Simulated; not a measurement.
# AlHS (singlet): trial inputs and their diagnosis at scale of all distances = 1.731

2 inputs are run for AlHS (singlet) as typed; the log has to tell whether the result can be used and what must change.

The runs use an electronic-structure code, Gaussian basis; the settings change from run to run.

19 further runs of the same task are left out: 16 that didn't finish, 3 set aside as unsound or not needed. Runs told in other sessions of the task aren't counted.

### 1 What is computed

The geometry derives from a PBE0/def2-TZVP stationary point (not a proven minimum). All distances are scaled together.

3 atoms, charge 0, spin multiplicity 1.

Atoms are counted from 1 here; the program's logs count them from 0.

No contacts short enough for the rule that draws bonds.

### 2 Attempt 1

in.yaml reads:

```yaml
crystal:
  periodic: [false, false, false]
  atoms:
    - {symbol: Al, position_ang: [0.000000, 0.050000, -3.212217]}
    - {symbol: S, position_ang: [0.000000, 0.000000, -3.212217]}
    - {symbol: H, position_ang: [0.000000, 0.000000, 2.964511]}
basis:
  gaussian: {orbitals: 6-31G}
correlation: {method: sc_nevpt2, electrons: valence, active_space: {window: {electrons: 2, orbitals: 2}}}
output: {forces: true}
```

Command:

```console
$ dft run in.yaml --threads 1 --pin off --events-out ev --progress --plain --max-ram 2393MiB
```

What it wrote:

```text
Functional definition: HF
  name "HF"
  cite "Fock, Z. Phys. 61, 126 (1930) doi:10.1007/BF01340294"
  parent pbe
  exchange = exact_x
  correlation = 0
322 factors; integrals over basis functions are off by at most 6.0e-5 eV
mean field evaluation 1: about 27111.0784 eV, gradient 3.8e2 eV
mean field evaluation 2: about 27108.3428 eV, gradient 3.8e2 eV
mean field evaluation 4: about 26968.3479 eV, gradient 2.6e1 eV
mean field evaluation 8: about 26965.6607 eV, gradient 1.8e0 eV
mean field evaluation 16: about 27108.3428 eV, gradient 3.8e2 eV
mean field evaluation 32: about 26984.5150 eV, gradient 1.7e1 eV
mean field evaluation 64: about 26965.9704 eV, gradient 5.7e0 eV
mean field evaluation 96: about 27006.1692 eV, gradient 1.3e2 eV
mean field evaluation 128: about 27031.1047 eV, gradient 8.3e1 eV
mean field evaluation 160: about 26965.5758 eV, gradient 4.7e-2 eV
a density is far from that of the atoms, so the factors are made again for it
395 factors; integrals over basis functions are off by at most 3.1e-6 eV
mean field evaluation 192: about 27004.9149 eV, gradient 1.8e2 eV
mean field evaluation 224: about 26966.0377 eV, gradient 2.2e0 eV
mean field evaluation 256: about 26965.8026 eV, gradient 4.1e0 eV
mean field evaluation 288: about 27012.8537 eV, gradient 1.1e2 eV
mean field evaluation 320: about 27027.9993 eV, gradient 1.1e2 eV
mean field evaluation 352: about 26975.3932 eV, gradient 2.0e1 eV
mean field 26965.55747150 eV, 990.9659591665 hartree, gradient 1.6e-6 eV, S^2 0.000000; 12 other end points of the search recorded, 0 dependent functions left out; unrestricted orbitals would lower it
reference 26965.55747150 eV, 990.9659591665 hartree; 15, 15 occupied and 13, 13 virtual orbitals, 395 factors
state 26961.98385098 eV, 990.8346310346 hartree
state 26961.98385098 eV, 990.8346310346 hartree; corrected 26961.47523154 eV, 990.8159396148 hartree
the calculation of the forces begins
Total energy: 26961.47523154 eV, 990.8159396148 hartree
Atom 0 at     0.000000     0.050000    -3.212217 Å, force     0.000000 1146024.858192     0.021480 eV/Å
Atom 1 at     0.000000     0.000000    -3.212217 Å, force    -0.000000 -1146024.858366     0.036782 eV/Å
Atom 2 at     0.000000     0.000000     2.964511 Å, force     0.000000     0.000174    -0.058262 eV/Å
Dipole moment:    -0.000000     1.322505    -0.005983 e Å
```

Run time: 2.4 s. Hardware: 1 thread of Intel Xeon at 2.60GHz, shared host.

Diagnosis: The run converged, which proves nothing about the input. One atom lies on top of another. The shortest distance is 0.05 Å, against 2.72 Å in the geometry of step 1. Its energy belongs to another geometry. To mend it, restore its position.

### 3 Attempt 2

in.yaml reads:

```yaml
crystal:
  periodic: [false, false, false]
  atoms:
    - {symbol: Al, position_ang: [0.000000, 0.000000, 0.247706]}
    - {symbol: S, position_ang: [0.000000, 0.000000, -3.212217]}
    - {symbol: H, position_ang: [0.000000, 0.000000, 2.964511]}
basis:
  gaussian: {orbitals: 6-31G}
correlation: {active_space: {window: {electrons: 2, orbitals: 2}, states: [{multiplicity: 1, weights: [1, 1]}], root: 5}}
scf: {lower_state_search: full}
```

The command is unchanged.

What it wrote:

```text
Error: the active space averages no state 5, counted from zero
```

Wall time 0.03 s (1 thread of Intel Xeon at 2.60GHz, shared host).

Diagnosis: The run was refused. The root asked for lies beyond the states averaged. Fix: average more states or name a lower root.

### 4 Summary

```
attempt              level      ended                                               cause    time
      1  NEVPT2(2,2)/6-31G  converged                     one atom lies on top of another   2.4 s
      2  CASSCF(2,2)/6-31G    refused  the root asked for lies beyond the states averaged  0.03 s
```

1 converged, 1 refused. The input that converges on a wrong geometry or spin is the dangerous one: no error points at it, so geometry and ⟨S²⟩ have to be checked.
